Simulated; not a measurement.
**Question.** GaS in space group P6_3/mmc (No. 194; Ga on 4f, S on 4f) is relaxed with r²SCAN in a plane-wave PAW code. What lattice parameters of the conventional cell result?

**Answer.** a = 3.595 Å, c = 16.127 Å.

**Question.** Give the free coordinates with the occupied sites.

**Answer.** In one choice of origin and axes:

```tsv
atom	site	symmetry	x	y	z
Ga	4f	3m.	0.3333	0.6667	0.1742
S	4f	3m.	0.6667	0.3333	0.1081
```

**Question.** Is it a metal or does it have a gap at this level?

**Answer.** A gap of 2.12 eV, indirect.

Measured, for comparison: gap (eV) 2.50 [compiled measured gap; temperature not stated; as given in Manish Kothakonda, Aaron D. Kaplan, Eric B. Isaacs et al., ACS Materials Au (2022), arXiv:2208.02841] against 2.12 (no spin–orbit coupling). The calculation is for a static lattice.

The cell was relaxed with r²SCAN under the symmetry of its start. A crystal of weakly bound layers computed without a dispersion correction: the cell and the soft elastic constants depend strongly on that. Scalar-relativistic: spin–orbit coupling is off unless named, which matters more the heavier the elements.

Potentials: the earlier of the program's two PAW sets. The files were generated under PBE; for other functionals the program regenerates the frozen cores, and for LDA and PBEsol the local potential too.
